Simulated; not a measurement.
# How well does each level of theory give the band gap of rock-salt KF?

Reference value: 10.9 eV (measured, temperature not stated, not corrected to a static lattice, our sources range from 10.80 to 10.90; as tabulated in Koller et al. (2013), arXiv:1304.4470).

```json
[
 {"level (code)": "PBE", "value (eV)": "6.18 (direct)", "difference (eV)": "-4.72"},
 {"level (code)": "r²SCAN", "value (eV)": "6.83 (direct)", "difference (eV)": "-4.07"},
 {"level (code)": "r²SCAN0", "value (eV)": "9.34 (direct)", "difference (eV)": "-1.56"},
 {"level (code)": "Hartree–Fock", "value (eV)": "17.50 (direct)", "difference (eV)": "+6.60"},
 {"level (code)": "G0W0@PBEsol", "value (eV)": "10.17 (direct)", "difference (eV)": "-0.73"}
]
```

Of the ranked levels G0W0@PBEsol (-0.73 eV) comes nearest. Among them Hartree–Fock (+6.60 eV) misses by most.

Density-functional gaps are differences of (generalised) Kohn–Sham levels of a static lattice; semilocal ones lie below quasiparticle gaps as a rule. Measured gaps hold zero-point and thermal shifts unless a correction is named.  G0W0@PBEsol: a quasiparticle level at a band edge is in doubt. Values are at the measured cell. Cutoffs and k meshes differ between the levels. The program's density-functional and Hartree–Fock values are scalar-relativistic unless marked +SOC, with PAW data made under PBE.

Differences are worked out from the printed values.

The program is a code for electronic structure.
